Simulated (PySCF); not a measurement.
# doublet [SO2]+: levels of theory compared

Wanted: a comparison of 6 runs (UB3LYP/def2-TZVPP, UBHLYP/def2-TZVPP, UCAM-B3LYP/def2-TZVPP, UPBE/def2-TZVPP, USVWN5/def2-TZVPP, UCCSD(T)/def2-TZVPP) of doublet [SO2]+. Input form: a Python script.

The calculation is run with PySCF 2.14.0.

1 further run of the same task is left out (set aside as unsound or not needed).

**Experimental background.**

In its ground state SO$_2$ is a bent molecule with two equivalent, short S–O bonds of multiple-bond character, whose motions are a symmetric stretch $\nu_1$, a bend $\nu_2$ and an antisymmetric stretch $\nu_3$.

For the ground state, FTIR absorption of 1000 µL/L SO$_2$ in SF$_6$ at about atmospheric pressure has its characteristic peak at $1360$ cm$^{-1}$ [2]. The source calls this the symmetrical stretch [2], but the position is that of $\nu_3$; $\nu_1$ lies well below it. The monomer in its stable site in solid argon at 10 K has $\nu_3$ at $1355.0$ cm$^{-1}$ [3], and the small difference may come from the matrix.

Most of the values here are for the excited $\tilde{C}\,^1B_2$ state. Its 0–0 origin, from rotationally resolved UV spectra of earlier work, is $42573.450 \pm 0.004$ cm$^{-1}$ (uncertainties for this state are $2\sigma$) [1]. This origin includes the change in zero-point energy, which puts it roughly 700 cm$^{-1}$ below the difference between the potential minima. The same earlier work gives $\nu_2 = 377.483 \pm 0.004$ cm$^{-1}$, and a Coriolis-deperturbed fit based on earlier data gives $\nu_1 = 960.047 \pm 0.019$ cm$^{-1}$ [1].

IR-UV double resonance fluorescence in a supersonic jet places the $\nu_3$ fundamental at $212.576 \pm 0.006$ cm$^{-1}$ and the deperturbed levels $(0,0,3)$ and $(0,0,5)$ at $890.943 \pm 0.011$ and $1595.795 \pm 0.013$ cm$^{-1}$ [1]. The step from one to three quanta is thus 678 cm$^{-1}$, more than three times the fundamental, so no harmonic ladder describes this mode. Combination levels include $(0,1,1)$ at $582.196 \pm 0.010$ cm$^{-1}$, also deperturbed, and $(1,0,1)$ at $1261.311 \pm 0.007$ cm$^{-1}$ [1].

The effective rotational constants of the $\tilde{C}$ zero-point level, again from earlier work, are $A = 1.15050 \pm 0.00009$, $B = 0.34751 \pm 0.00005$ and $C = 0.26537 \pm 0.00004$ cm$^{-1}$ [1]. With one quantum of $\nu_3$ they become $1.1474 \pm 0.0016$, $0.3444 \pm 0.0005$ and $0.2614 \pm 0.0004$ cm$^{-1}$ [1].

In the absorption band between 190 and 220 nm, trace SO$_2$ in SF$_6$ has a peak at $205.79$ nm, located from the common zero of first-derivative spectra taken with an excimer lamp [4]. It is a single vibronic feature and not a vertical excitation energy.

Double ionisation of an effusive jet by $40.81$ eV photons, followed by electron and ion coincidences, yields O$_2^+$ + S$^+$ with an onset at about $35.3$ eV and peak intensity at about $36.2$ eV [5]. The channel arises from dication states in the region of $^3B_1$, $^1B_1$ and $^1B_2$, and its onset is well above the thermodynamic threshold for ground-state products [5].

Sources

[1] "Observation of b$_2$ symmetry vibrational levels of the SO$_2$ $\tilde{\mbox{C}}$ $^1$B$_2$ state: Vibrational level staggering, Coriolis interactions, and rotation-vibration constants" (2016, arXiv:1604.06817)
[2] "Electrochemical and Infrared Absorption Spectroscopy Detection of SF6 Decomposition Products" (2017, doi:10.3390/s17112627)
[3] "Structure and IR Spectroscopic Properties of HNCO Complexes with SO2 Isolated in Solid Argon" (2021, doi:10.3390/molecules26216441)
[4] "Application of Excimer Lamp in Quantitative Detection of SF6 Decomposition Component SO2" (2021, doi:10.3390/s21248165)
[5] "Abiotic molecular oxygen production -- ionic pathway from sulphur dioxide" (2021, arXiv:2108.12672)

This is context; the session makes no direct comparison.

### 1 The molecule

[SO2]+ has 3 atoms, charge +1, and is taken as a doublet. As SMILES of the parent species, `O=S=O`. Geometry: relaxed at GFN2-xTB. That shape belongs to the parent species and isn't relaxed for this state.

Bond lengths: O1–S2 1.434 Å, S2–O3 1.434 Å. Angles: O1–S2–O3 116.4°.

### 2 A single-point energy at UB3LYP/def2-TZVPP (run 1)

input.py

```python
from pyscf import gto, dft

mol = gto.M(
    atom='''
O     -1.833507     1.189866    -0.867479
S      0.529180     0.701863     0.366777
O      1.304327    -1.891729     0.500702
''',
    basis='def2-tzvpp',
    verbose=3,
    unit='bohr',
    spin=1,
    charge=1,
    max_memory=1860,
)

calc0 = dft.UKS(mol, xc='b3lyp')
calc0.conv_tol = 1e-10
calc0.grids.level = 5
calc0.kernel()
if not calc0.converged:
    calc0 = calc0.newton().run(calc0.mo_coeff, calc0.mo_occ)

etot = calc0.e_tot
print('E = %.10f Eh' % etot)
```

On the command line:

```bash
$ OMP_NUM_THREADS=1 python input.py
```

What it wrote:

```text
converged SCF energy = -548.263555483871  <S^2> = 0.75986485  2S+1 = 2.0098406
E = -548.2635554839 Eh
```

Wall time 30 s (1 thread of Arm Neoverse V1, shared host); peak memory 0.53 GiB.

### 3 The energy at UBHLYP/def2-TZVPP (run 2)

input.py

```python
from pyscf import gto, dft

mol = gto.Mole()
mol.atom = [
    ('O', (-0.970250, 0.629650, -0.459050)),
    ('S', (0.280030, 0.371410, 0.194090)),
    ('O', (0.690220, -1.001060, 0.264960)),
]
mol.spin = 1
mol.charge = 1
mol.max_memory = 1860
mol.basis = 'def2-tzvpp'
mol.verbose = 3
mol.build()

myscf = dft.UKS(mol, xc='bhandhlyp')
myscf.conv_tol = 1e-10
myscf.grids.level = 5
myscf.kernel()
if not myscf.converged:
    myscf = myscf.newton().run(myscf.mo_coeff, myscf.mo_occ)

e_final = myscf.e_tot
print('E(%s) = %.9f' % ('BHLYP', e_final))
```

On the command line:

```bash
$ OMP_NUM_THREADS=1 python input.py
```

What it wrote:

```text
WARN: HOMO -0.363760758421201 >= LUMO -0.363760758421215

converged SCF energy = -548.155653760545  <S^2> = 0.77686155  2S+1 = 2.0266836
E(BHLYP) = -548.155653761
```

Run time: 36 s. Hardware: 1 thread of Arm Neoverse V1, shared host; peak memory 0.53 GiB.

### 4 A single-point energy at UCAM-B3LYP/def2-TZVPP (run 3)

input.py

```python
from pyscf import gto, dft

system = gto.M(
    atom='''
O     -1.833507     1.189866    -0.867479
S      0.529180     0.701863     0.366777
O      1.304327    -1.891729     0.500702
''',
    basis='def2-tzvpp',
    verbose=4,
    max_memory=1860,
    charge=1,
    spin=1,
    unit='bohr',
)

myscf = dft.UKS(system)
myscf.xc = 'cam-b3lyp'
myscf.conv_tol = 1e-10
myscf.grids.level = 5
myscf.kernel()
if not myscf.converged:
    myscf = myscf.newton().run(myscf.mo_coeff, myscf.mo_occ)

e_tot = myscf.e_tot
print(f'total energy: {e_tot:.8f} hartree')
```

On the command line:

```bash
$ OMP_NUM_THREADS=1 python input.py
```

What it wrote:

```text
PySCF version 2.14.0

[... 52 lines left out ...]
WARN: HOMO -0.360976149008536 >= LUMO -0.360976149008529
[... 86 lines left out ...]
converged SCF energy = -548.20775916951  <S^2> = 0.76385211  2S+1 = 2.0138045
total energy: -548.20775917 hartree
```

It took 52 s on 1 thread of Arm Neoverse V1, shared host; peak memory 0.53 GiB.

Runs 4 to 5 aren't shown in full; the table further down has their settings and results.

### 5 A single-point energy at UCCSD(T)/def2-TZVPP (run 6)

run.py

```python
from pyscf import gto, cc

molecule = gto.M(
    atom='O -0.970250 0.629650 -0.459050; S 0.280030 0.371410 0.194090; O 0.690220 -1.001060 0.264960',
    charge=1,
    verbose=3,
    basis='def2-tzvpp',
    max_memory=1860,
    spin=1,
)

hf = molecule.UHF()
hf.conv_tol = 1e-10
hf.kernel()
if not hf.converged:
    hf = hf.newton().run(hf.mo_coeff, hf.mo_occ)

mycc = cc.CCSD(hf, frozen=7)
mycc.kernel()
e_t = mycc.ccsd_t()
e_final = mycc.e_tot + e_t
print('E = %.10f Eh' % e_final)
```

On the command line:

```bash
$ OMP_NUM_THREADS=1 python run.py
```

What it wrote:

```text
converged SCF energy = -546.858648166478  <S^2> = 0.83550453  2S+1 = 2.083751
E(UCCSD) = -547.4915376960578  E_corr = -0.6328895295796531
UCCSD(T) correction = -0.0373289865151584
E = -547.5288666826 Eh
```

Run time: 4.5 min. Hardware: 1 thread of Arm Neoverse V1, shared host; peak memory 4 GiB.

### 6 The series

| run | level | integration grid | frozen core orbitals | energy (Eh) | HOMO energy (eV) | LUMO energy (eV) | ⟨S²⟩ | wall time |
| --- | --- | --- | --- | --- | --- | --- | --- | --- |
| 1 | UB3LYP/def2-TZVPP | 5 | – | -548.263555 | -18.30 | -15.61 | 0.760 | 30 s |
| 2 | UBHLYP/def2-TZVPP | 5 | – | -548.155654 | -19.80 | -14.12 | 0.777 | 36 s |
| 3 | UCAM-B3LYP/def2-TZVPP | 5 | – | -548.207759 | -19.95 | -14.18 | 0.764 | 52 s |
| 4 | UPBE/def2-TZVPP | 5 | – | -547.954662 | -17.07 | -16.31 | 0.754 | 21 s |
| 5 | USVWN5/def2-TZVPP | 5 | – | -545.852477 | -17.28 | -16.69 | 0.752 | 14 s |
| 6 | UCCSD(T)/def2-TZVPP | – | 7 | -547.528867 | -21.33 | -10.58 | 0.836 | 4.5 min |

### 7 Results

```
                                                         quantity          value
                                              run 6: total energy  -547.52887 Eh
run 6: HOMO energy (Hartree–Fock orbitals) (highest over α and β)      -21.33 eV
 run 6: LUMO energy (Hartree–Fock orbitals) (lowest over α and β)      -10.58 eV
               run 6: correlation energy (7 core orbitals frozen)     -670.2 mEh
                                            run 6: (T) correction     -37.33 mEh
                         run 6: ⟨S²⟩ of the reference determinant          0.836
                                             run 6: T1 diagnostic          0.032
```

What this shows: Totals of different functionals can't be ranked against each other. All runs together took 7 min, the longest 4.5 min.
